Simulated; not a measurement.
## Skutterudite CoSb₃: properties by level of theory

Reference values: lattice constant a 9.037 Å (measured, room temperature, not corrected to a static lattice; as tabulated in Alexeev et al. (2016), arXiv:1601.07731); bulk modulus 95 ± 5 GPa (measured, room temperature, not corrected to a static lattice, our sources range from 85.0 to 95.0; as tabulated in Alexeev et al. (2016), arXiv:1601.07731); band gap 0.63 eV (measured, temperature not stated, not corrected to a static lattice; as tabulated in Kim et al. (2020), doi:10.1038/s41597-020-00723-8); formation enthalpy -0.17 eV/atom (measured, 298 K, no zero-point or thermal correction; as tabulated in Zhang et al. (2018), doi:10.1038/s41524-018-0065-z).

| level (code) | equilibrium lattice constant a (Å) | bulk modulus B0 (GPa) | cohesive energy (eV/atom) | band gap (eV) | enthalpy of formation (eV/atom) |
|---|---|---|---|---|---|
| RPBE | 9.187 | ? | 2.92 | 0.27 | -0.152 |
| PBE-D4 | ? | 94.5 | 3.97 | 0.26 | ? |
| r²SCAN | ? | 92.0 | ? | 0.48 | -0.149 |

**Question.** What belongs in the gaps?

**Answer.** 
- RPBE, bulk modulus B0 (GPa): 78.1
- PBE-D4, equilibrium lattice constant a (Å): 9.005
- PBE-D4, enthalpy of formation (eV/atom): -0.212
- r²SCAN, equilibrium lattice constant a (Å): 9.056
- r²SCAN, cohesive energy (eV/atom): 3.23

Differences from the reference values (errors of the level alone only where the reference is corrected to a static lattice):

```
level   lattice constant a (%)  bulk modulus (%)  formation enthalpy (eV/atom)
------  ----------------------  ----------------  ----------------------------
RPBE                     +1.66             -17.8                        +0.018
PBE-D4                   -0.35              -0.5                        -0.042
r²SCAN                   +0.21              -3.2                        +0.021
```

Nearest: lattice constant a, not ranked (reference at room or unstated temperature); bulk modulus, not ranked (reference at room or unstated temperature); formation enthalpy, not ranked (one source).

Computed values are for a static lattice. Spin–orbit coupling is included only where a level's name says +SOC; with heavier elements it mostly lowers gaps and can invert bands. The crystal itself was run without spin with RPBE, PBE-D4, r²SCAN; a magnetic state was not tried in these runs. Band gaps are at the measured cell (atoms relaxed with PBEsol); PBE-D4 at the level's own equilibrium cell. Cutoffs differ between the levels. The program's density-functional and Hartree–Fock values are scalar-relativistic unless marked +SOC, with PAW data made under PBE.

Caveats: an element that serves as reference has a cell well above its measured volume (RPBE). The program's density-functional and Hartree–Fock values are scalar-relativistic unless marked +SOC, with PAW data made under PBE.

Differences are worked out from the printed values.

Free atoms are spin-polarised, in the lowest state found; at levels without +SOC their spin–orbit coupling is left out.
